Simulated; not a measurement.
**BSiP (triplet): one geometry, many settings**

Aim: run BSiP (triplet) at one geometry under a spread of methods and options, and see what each costs and gives.

Program: an electronic-structure code, Gaussian basis. Level of theory: the settings change from run to run. These are calculated values, not measurements.

24 further runs of the same task are left out: 1 for a known fault of the program, 10 that didn't finish, 13 set aside as unsound or not needed. Runs told in other sessions of the task aren't counted.

## Step 1: The geometry

The geometry is a PBE0/def2-TZVP stationary point (not a proven minimum).

3 atoms, charge 0, spin multiplicity 3.

Atoms are counted from 1 here; the program's logs count them from 0.

Bond lengths: B1–Si2 1.861 Å, Si2–P3 2.006 Å. Angles: B1–Si2–P3 180.0°.

## Step 2: CISD/6-31G

in.yaml reads:

```yaml
crystal:
  periodic: [false, false, false]
  atoms:
    - {symbol: B, position_ang: [0.000000, 0.000000, 1.909700]}
    - {symbol: Si, position_ang: [0.000000, 0.000000, 0.048400]}
    - {symbol: P, position_ang: [0.000000, 0.000000, -1.958100]}
basis:
  gaussian: {orbitals: 6-31G}
magnetization: {spin_polarized: false, initial_magnetization: 2}
correlation: {active_space: {ras: {orbitals: [5, 2, 17], electrons: 12, max_holes: 2, max_particles: 2}, fixed_orbitals: true}}
```

Run with:

```
> dft run in.yaml --threads 1 --pin off --events-out ev --progress --plain --max-ram 2393MiB
```

Log:

```text
Functional definition: HF
  name "HF"
  cite "Fock, Z. Phys. 61, 126 (1930) doi:10.1007/BF01340294"
  parent pbe
  exchange = exact_x
  correlation = 0
406 factors; integrals over basis functions are off by at most 9.8e-5 eV
mean field evaluation 1: about -17794.0772 eV, gradient 1.8e1 eV
mean field evaluation 2: about -17794.1772 eV, gradient 1.8e1 eV
mean field evaluation 4: about -17796.9955 eV, gradient 4.2e0 eV
mean field evaluation 8: about -17797.9904 eV, gradient 6.8e-1 eV
mean field evaluation 16: about -17798.0254 eV, gradient 1.4e-4 eV
mean field evaluation 32: about -17796.5170 eV, gradient 2.0e-6 eV
mean field evaluation 64: about -17795.9452 eV, gradient 5.0e-1 eV
mean field evaluation 96: about -17795.5667 eV, gradient 7.5e0 eV
mean field evaluation 128: about -17793.8660 eV, gradient 1.0e1 eV
mean field -17798.02535855 eV, -654.0653679920 hartree, gradient 5.2e-6 eV, S^2 2.000000; 8 other end points of the search recorded, 0 dependent functions left out
reference -17798.02535855 eV, -654.0653679920 hartree; 18, 16 occupied and 17, 19 virtual orbitals, 406 factors
state -17802.08131115 eV, -654.2144215005 hartree
Total energy: -17802.08131115 eV, -654.2144215005 hartree
```

Wall time 2.2 s (1 thread of Arm Neoverse V1, shared host).

From the report: 17,310 determinants.

## Step 3: MP2 on ROHF/def2-mTZVP

in.yaml reads:

```yaml
crystal:
  periodic: [false, false, false]
  atoms:
    - {symbol: B, position_ang: [0.000000, 0.000000, 1.909700]}
    - {symbol: Si, position_ang: [0.000000, 0.000000, 0.048400]}
    - {symbol: P, position_ang: [0.000000, 0.000000, -1.958100]}
basis:
  gaussian: {orbitals: def2-mTZVP}
magnetization: {spin_polarized: false, initial_magnetization: 2}
correlation: {method: mp2, electrons: outside_noble_gas}
```

Same command.

Log, cut to the lines that bear on the results:

```text
Functional definition: HF
  name "HF"
  cite "Fock, Z. Phys. 61, 126 (1930) doi:10.1007/BF01340294"
  parent pbe
[...]
529 factors; integrals over basis functions are off by at most 1.3e-3 eV
[...]
mean field -17800.46814518 eV, -654.1551387448 hartree, gradient 8.5e-6 eV, S^2 2.000000; 11 other end points of the search recorded, 0 dependent functions left out
[...]
unrestricted determinant -17801.09343975 eV, -654.1781178962 hartree, S^2 2.9152
11 core orbitals not correlated: weight in the atoms' cores, before any rotation towards them, 1.000 or more for the frozen orbitals, at most 0.000 for the correlated occupied ones
reference -17800.46814518 eV, -654.1551387448 hartree; 7, 5 occupied and 45, 47 virtual orbitals, 529 factors
second order -6.32410554 eV of doubles, -0.03839750 eV of singles
Total energy: -17806.83064822 eV, -654.3889564187 hartree
```

It took 3.5 s on 1 thread of Arm Neoverse V1, shared host.

## Step 4: HF (UHF)/cc-pVDZ

in.yaml reads:

```yaml
crystal:
  periodic: [false, false, false]
  atoms:
    - {symbol: B, position_ang: [0.000000, 0.000000, 1.909700]}
    - {symbol: Si, position_ang: [0.000000, 0.000000, 0.048400]}
    - {symbol: P, position_ang: [0.000000, 0.000000, -1.958100]}
basis:
  gaussian: {orbitals: cc-pVDZ}
magnetization: {spin_polarized: true, initial_magnetization: 2}
hamiltonian: {xc: hf}
output: {forces: true, orbitals: {seedname: orbitals}}
```

Launched as before.

Log, cut to the lines that bear on the results:

```text
Functional definition: HF
  name "HF"
  cite "Fock, Z. Phys. 61, 126 (1930) doi:10.1007/BF01340294"
  parent pbe
[...]
510 factors; integrals over basis functions are off by at most 1.1e-3 eV
[...]
mean field -17801.13140229 eV, -654.1795129939 hartree, gradient 2.3e-5 eV, S^2 2.771322; 10 other end points of the search recorded, 0 dependent functions left out
[...]
reference -17801.13140229 eV, -654.1795129939 hartree; 18, 16 occupied and 32, 34 virtual orbitals, 510 factors
Total energy: -17801.13140229 eV, -654.1795129939 hartree
Atom 0 at     0.000000     0.000000     1.909700 Å, force    -0.000000    -0.000000    -0.369094 eV/Å
Atom 1 at     0.000000     0.000000     0.048400 Å, force    -0.000000     0.000000     1.101116 eV/Å
Atom 2 at     0.000000     0.000000    -1.958100 Å, force     0.000000    -0.000000    -0.732022 eV/Å
Dipole moment:    -0.000000     0.000000     0.225428 e Å
```

Wall time 4.3 s (1 thread of Arm Neoverse V1, shared host).

From the report: ⟨S²⟩ of the determinant 2.771 (pure triplet: 2.00). The determinant of HF (⟨S²⟩ 2.77) is far from a pure spin state, so its energy mixes those of several spin states; that is harmless only where they are near-degenerate.

## Step 5: BCCD on UHF/cc-pVDZ

in.yaml: that of step 4 with these lines changed.

```diff
@@ -9,3 +9,3 @@
 magnetization: {spin_polarized: true, initial_magnetization: 2}
-hamiltonian: {xc: hf}
-output: {forces: true, orbitals: {seedname: orbitals}}
+correlation: {method: bccd, electrons: outside_noble_gas, diis_vectors: 12}
+output: {forces: true}
```

Same command.

Log, cut to the lines that bear on the results:

```text
Functional definition: HF
  name "HF"
  cite "Fock, Z. Phys. 61, 126 (1930) doi:10.1007/BF01340294"
  parent pbe
[...]
510 factors; integrals over basis functions are off by at most 1.1e-3 eV
[...]
mean field -17801.13140229 eV, -654.1795129939 hartree, gradient 4.1e-6 eV, S^2 2.771321; 26 other end points of the search recorded, 0 dependent functions left out
determinant -17801.13140229 eV, -654.1795129939 hartree, with singles and doubles -17807.92768509 eV, -654.4292717801 hartree
determinant -17801.07673896 eV, -654.1775041536 hartree, with singles and doubles -17807.85937598 eV, -654.4267614665 hartree
determinant -17800.69483226 eV, -654.1634693411 hartree, with singles and doubles -17807.97298301 eV, -654.4309364480 hartree
determinant -17800.07613945 eV, -654.1407327999 hartree, with singles and doubles -17806.80628432 eV, -654.3880610619 hartree
[...]
11 core orbitals not correlated: weight in the atoms' cores, before any rotation towards them, 1.000 or more for the frozen orbitals, at most 0.000 for the correlated occupied ones
reference -17801.13140229 eV, -654.1795129939 hartree; 7, 5 occupied and 32, 34 virtual orbitals, 510 factors
second order -5.64496077 eV of doubles, -0.00000000 eV of singles
cycle   1  -6.77988165 eV  change    6.8e-2 eV  update   6.9e-2
[...]
cycle  24  -6.79481650 eV  change    5.0e-7 eV  update   3.6e-7
WARN: the results are in doubt because among natural orbitals full CI differs from the method by -0.137 eV
[...]
Total energy: -17807.92621879 eV, -654.4292178945 hartree
Atom 0 at     0.000000     0.000000     1.909700 Å, force    -0.000000    -0.000000     0.915219 eV/Å
Atom 1 at     0.000000     0.000000     0.048400 Å, force     0.000000    -0.000000    -0.520056 eV/Å
Atom 2 at     0.000000     0.000000    -1.958100 Å, force     0.000000     0.000000    -0.395163 eV/Å
Dipole moment:    -0.000000     0.000000     0.223355 e Å
In doubt: among natural orbitals full CI differs from the method by -0.137 eV
```

It took 31 s on 1 thread of Arm Neoverse V1, shared host.

From the report: ⟨S²⟩ of the determinant 2.771 (pure triplet: 2.00); correlation -6.7948 eV; largest double amplitude 0.14. Mind the lines of doubt at the end of the log.

## Step 6: BCCD/def2-SVP

in.yaml reads:

```yaml
crystal:
  periodic: [false, false, false]
  atoms:
    - {symbol: B, position_ang: [0.000000, 0.000000, 1.909700]}
    - {symbol: Si, position_ang: [0.000000, 0.000000, 0.048400]}
    - {symbol: P, position_ang: [0.000000, 0.000000, -1.958100]}
basis:
  gaussian: {orbitals: def2-SVP, point_charges: [{charge: 0.50, position_ang: [3.343, -0.004, -0.838]}]}
magnetization: {spin_polarized: true, initial_magnetization: 2}
hamiltonian: {xc: {name: B3LYP}}
correlation: {method: bccd, electrons: valence}
accuracy: high
```

Same command.

Log, cut to the lines that bear on the results:

```text
Functional definition: B3LYP
  name "B3LYP"
  cite "Stephens, Devlin, Chabalowski & Frisch, J. Phys. Chem. 98, 11623 (1994) doi:10.1021/j100096a001"
  cite "Becke, Phys. Rev. A 38, 3098 (1988) doi:10.1103/PhysRevA.38.3098"
  cite "Lee, Yang & Parr, Phys. Rev. B 37, 785 (1988) doi:10.1103/PhysRevB.37.785"
  cite "Vosko, Wilk & Nusair, Can. J. Phys. 58, 1200 (1980) doi:10.1139/p80-159"
[...]
869 factors; integrals over basis functions are off by at most 4.0e-9 eV
[...]
mean field -17831.63553397 eV, -655.3005191568 hartree, gradient 6.6e-8 eV, S^2 2.093671; 8 other end points of the search recorded, 0 dependent functions left out
11 core orbitals not correlated: weight in the atoms' cores, before any rotation towards them, 1.000 or more for the frozen orbitals, at most 0.000 for the correlated occupied ones
reference -17793.96426513 eV, -653.9161255614 hartree; 7, 5 occupied and 32, 34 virtual orbitals, 869 factors
second order -7.29642372 eV of doubles, -0.39138748 eV of singles
cycle   1  -7.15966699 eV  change    5.2e-1 eV  update   1.7e-1
[...]
cycle  43  -7.72090410 eV  change    1.2e-9 eV  update   1.5e-9
WARN: the results are in doubt because among natural orbitals full CI differs from the method by -0.134 eV
Total energy: -17801.68516923 eV, -654.1998635537 hartree
In doubt: among natural orbitals full CI differs from the method by -0.134 eV
```

It took 22 s on 1 thread of Arm Neoverse V1, shared host.

From the report: ⟨S²⟩ of the determinant 2.094 (pure triplet: 2.00); correlation -7.7209 eV; largest double amplitude 0.14. Mind the lines of doubt at the end of the log.

## Step 7: NEVPT2(12,7)/cc-pVDZ

in.yaml reads:

```yaml
crystal:
  periodic: [false, false, false]
  atoms:
    - {symbol: B, position_ang: [0.000000, 0.000000, 1.909700]}
    - {symbol: Si, position_ang: [0.000000, 0.000000, 0.048400]}
    - {symbol: P, position_ang: [0.000000, 0.000000, -1.958100]}
basis:
  gaussian: {orbitals: cc-pVDZ, fitting: {mean_field: def2-universal-jkfit}}
magnetization: {spin_polarized: false, initial_magnetization: 2}
correlation: {method: sc_nevpt2, electrons: outside_noble_gas, active_space: {window: {electrons: 12, orbitals: 7}}}
accuracy: high
scf: {lower_state_search: off}
```

The command is unchanged.

Log, cut to the lines that bear on the results:

```text
Functional definition: HF
  name "HF"
  cite "Fock, Z. Phys. 61, 126 (1930) doi:10.1007/BF01340294"
  parent pbe
[...]
331 factors; integrals over basis functions are off by at most 3.7e-2 eV
[...]
mean field -17800.48837856 eV, -654.1558823077 hartree, gradient 2.1e-8 eV, S^2 2.000000; 0 other end points of the search recorded, 0 dependent functions left out
reference -17800.48837856 eV, -654.1558823077 hartree; 18, 16 occupied and 32, 34 virtual orbitals, 331 factors
state -17800.49038578 eV, -654.1559560715 hartree
state -17800.49038578 eV, -654.1559560715 hartree; corrected -17805.85091744 eV, -654.3529519766 hartree
Total energy: -17805.85091744 eV, -654.3529519766 hartree
Checks for a lower state left out: stability, starts, cluster_reference, orbital_swaps, neighbouring_geometries, increment
```

Wall time 0.63 s (1 thread of Arm Neoverse V1, shared host).

From the report: 16 determinants; active occupations 2.00, 2.00, 2.00, 2.00, 2.00, 1.00, 1.00.

## Step 8: CCSD on UHF/cc-pVDZ

in.yaml reads:

```yaml
crystal:
  periodic: [false, false, false]
  atoms:
    - {symbol: B, position_ang: [0.000000, 0.000000, 1.909700]}
    - {symbol: Si, position_ang: [0.000000, 0.000000, 0.048400]}
    - {symbol: P, position_ang: [0.000000, 0.000000, -1.958100]}
basis:
  gaussian: {orbitals: cc-pVDZ}
magnetization: {spin_polarized: true, initial_magnetization: 2}
correlation: {method: ccsd, electrons: valence}
```

Launched as before.

Log, cut to the lines that bear on the results:

```text
Functional definition: HF
  name "HF"
  cite "Fock, Z. Phys. 61, 126 (1930) doi:10.1007/BF01340294"
  parent pbe
[...]
510 factors; integrals over basis functions are off by at most 1.1e-3 eV
[...]
mean field -17801.13140229 eV, -654.1795129939 hartree, gradient 4.1e-6 eV, S^2 2.771321; 26 other end points of the search recorded, 0 dependent functions left out
determinant -17801.13140229 eV, -654.1795129939 hartree, with singles and doubles -17807.92768509 eV, -654.4292717801 hartree
determinant -17801.07673896 eV, -654.1775041536 hartree, with singles and doubles -17807.85937598 eV, -654.4267614665 hartree
determinant -17800.69483226 eV, -654.1634693411 hartree, with singles and doubles -17807.97298301 eV, -654.4309364480 hartree
determinant -17800.07613945 eV, -654.1407327999 hartree, with singles and doubles -17806.80628432 eV, -654.3880610619 hartree
[...]
determinant -17797.76645291 eV, -654.0558533849 hartree, with singles and doubles -17805.42658901 eV, -654.3373581946 hartree
determinant -17801.13140229 eV, -654.1795129939 hartree, with singles and doubles -17807.97945293 eV, -654.4311742133 hartree
determinant -17801.07673896 eV, -654.1775041536 hartree, with singles and doubles -17807.92568401 eV, -654.4291982416 hartree
determinant -17800.69483226 eV, -654.1634693411 hartree, with singles and doubles -17807.97927443 eV, -654.4311676534 hartree
11 core orbitals not correlated: weight in the atoms' cores, before any rotation towards them, 1.000 or more for the frozen orbitals, at most 0.000 for the correlated occupied ones
reference -17801.13140229 eV, -654.1795129939 hartree; 7, 5 occupied and 32, 34 virtual orbitals, 510 factors
second order -5.64496077 eV of doubles, -0.00000000 eV of singles
cycle   1  -6.84805191 eV  change   -1.3e-6 eV  update   4.8e-6
Total energy: -17807.97945420 eV, -654.4311742600 hartree
```

Wall time 26 s (1 thread of Arm Neoverse V1, shared host).

From the report: ⟨S²⟩ of the determinant 2.771 (pure triplet: 2.00); correlation -6.8481 eV; T1 0.077; largest double amplitude 0.13. The determinant of CCSD (⟨S²⟩ 2.77) is far from a pure spin state, so its energy mixes those of several spin states; that is harmless only where they are near-degenerate.

## Step 9: MRCISD+Q(relaxed)(6,4)/STO-3G

in.yaml reads:

```yaml
crystal:
  periodic: [false, false, false]
  atoms:
    - {symbol: B, position_ang: [0.000000, 0.000000, 1.909700]}
    - {symbol: Si, position_ang: [0.000000, 0.000000, 0.048400]}
    - {symbol: P, position_ang: [0.000000, 0.000000, -1.958100]}
basis:
  gaussian: {orbitals: STO-3G}
magnetization: {spin_polarized: false, initial_magnetization: 2}
correlation: {method: fic_mrcisd_q_relaxed, electrons: all, active_space: {window: {electrons: 6, orbitals: 4}}}
```

The command is unchanged.

Log, cut to the lines that bear on the results:

```text
Functional definition: HF
  name "HF"
  cite "Fock, Z. Phys. 61, 126 (1930) doi:10.1007/BF01340294"
  parent pbe
[...]
252 factors; integrals over basis functions are off by at most 5.6e-5 eV
[...]
mean field -17594.52279112 eV, -646.5867865779 hartree, gradient 6.0e-6 eV, S^2 2.000000; 8 other end points of the search recorded, 0 dependent functions left out
reference -17594.52279112 eV, -646.5867865779 hartree; 18, 16 occupied and 5, 7 virtual orbitals, 252 factors
state -17594.52512043 eV, -646.5868721784 hartree
contracted CI cycle   1: correlation 0.00000000 eV, 0.0000000000 hartree, residual 1.24e1 eV
contracted CI cycle   2: correlation -3.53930004 eV, -0.1300668773 hartree, residual 3.15e0 eV
contracted CI cycle   3: correlation -4.01893173 eV, -0.1476930171 hartree, residual 1.75e0 eV
contracted CI cycle   4: correlation -4.10936111 eV, -0.1510162353 hartree, residual 8.86e-1 eV
contracted CI cycle   5: correlation -4.13763819 eV, -0.1520553987 hartree, residual 4.10e-1 eV
contracted CI cycle   6: correlation -4.14188785 eV, -0.1522115710 hartree, residual 1.86e-1 eV
contracted CI cycle   7: correlation -4.14286333 eV, -0.1522474192 hartree, residual 1.01e-1 eV
contracted CI cycle   8: correlation -4.14313081 eV, -0.1522572488 hartree, residual 4.62e-2 eV
contracted CI cycle   9: correlation -4.14318580 eV, -0.1522592699 hartree, residual 2.13e-2 eV
contracted CI cycle  10: correlation -4.14319977 eV, -0.1522597830 hartree, residual 1.22e-2 eV
contracted CI cycle  11: correlation -4.14320368 eV, -0.1522599269 hartree, residual 5.38e-3 eV
contracted CI cycle  12: correlation -4.14320449 eV, -0.1522599568 hartree, residual 2.30e-3 eV
contracted CI cycle  13: correlation -4.14320464 eV, -0.1522599620 hartree, residual 1.01e-3 eV
state -17594.52512043 eV, -646.5868721784 hartree; corrected -17599.52656441 eV, -646.7706718544 hartree
WARN: 2 active orbitals are nearly empty or full. The corrections depend on them more than the energy does, and are more stable in an active space without them
Total energy: -17599.52656441 eV, -646.7706718544 hartree
```

It took 1.7 s on 1 thread of Arm Neoverse V1, shared host.

From the report: 8 determinants; active occupations 2.00, 2.00, 1.00, 1.00. The report marks this result as in doubt.

## Step 10: HF (UHF)/def2-SVP

in.yaml reads:

```yaml
crystal:
  periodic: [false, false, false]
  atoms:
    - {symbol: B, position_ang: [0.000000, 0.000000, 1.909700]}
    - {symbol: Si, position_ang: [0.000000, 0.000000, 0.048400]}
    - {symbol: P, position_ang: [0.000000, 0.000000, -1.958100]}
basis:
  gaussian: {orbitals: def2-SVP}
magnetization: {spin_polarized: true, initial_magnetization: 2}
hamiltonian: {xc: hf}
accuracy: high
output: {orbitals: {seedname: orbitals}}
```

Launched as before.

Log, cut to the lines that bear on the results:

```text
Functional definition: HF
  name "HF"
  cite "Fock, Z. Phys. 61, 126 (1930) doi:10.1007/BF01340294"
  parent pbe
[...]
869 factors; integrals over basis functions are off by at most 4.0e-9 eV
[...]
mean field -17794.94647284 eV, -653.9522210288 hartree, gradient 2.0e-8 eV, S^2 2.767896; 12 other end points of the search recorded, 0 dependent functions left out
reference -17794.94647284 eV, -653.9522210288 hartree; 18, 16 occupied and 32, 34 virtual orbitals, 869 factors
Total energy: -17794.94647284 eV, -653.9522210288 hartree
```

Run time: 6 s. Hardware: 1 thread of Arm Neoverse V1, shared host.

From the report: ⟨S²⟩ of the determinant 2.768 (pure triplet: 2.00). The determinant of HF (⟨S²⟩ 2.77) is far from a pure spin state, so its energy mixes those of several spin states; that is harmless only where they are near-degenerate.

## Step 11: The runs in one table

 † marks a result that the program doubts.

```
                                                     level         correlated  functions  energy (eV)    time
                                                CISD/6-31G  outside noble gas         35  -17802.0813   2.2 s
                                    MP2 on ROHF/def2-mTZVP  outside noble gas         63  -17806.8306   3.5 s
                                          HF (UHF)/cc-pVDZ                            50  -17801.1314   4.3 s
                                     BCCD on UHF/cc-pVDZ †  outside noble gas         50  -17807.9262    31 s
BCCD/def2-SVP (beside a point charge, on B3LYP orbitals) †            valence         50  -17801.6852    22 s
                                      NEVPT2(12,7)/cc-pVDZ  outside noble gas         50  -17805.8509  0.63 s
                                       CCSD on UHF/cc-pVDZ            valence         50  -17807.9795    26 s
                           MRCISD+Q(relaxed)(6,4)/STO-3G †                all         23  -17599.5266   1.7 s
                                         HF (UHF)/def2-SVP                            50  -17794.9465     6 s
```

## Step 12: Results

```
quantity                         value
    runs                             9
quickest  NEVPT2(12,7)/cc-pVDZ, 0.63 s
 slowest   BCCD on UHF/cc-pVDZ †, 31 s
```

Total energies in different bases, with other cores or another treatment of relativity can't be set against each other. BCCD on UHF/cc-pVDZ † took 49 times as long as NEVPT2(12,7)/cc-pVDZ; the jobs differ in more than the method.
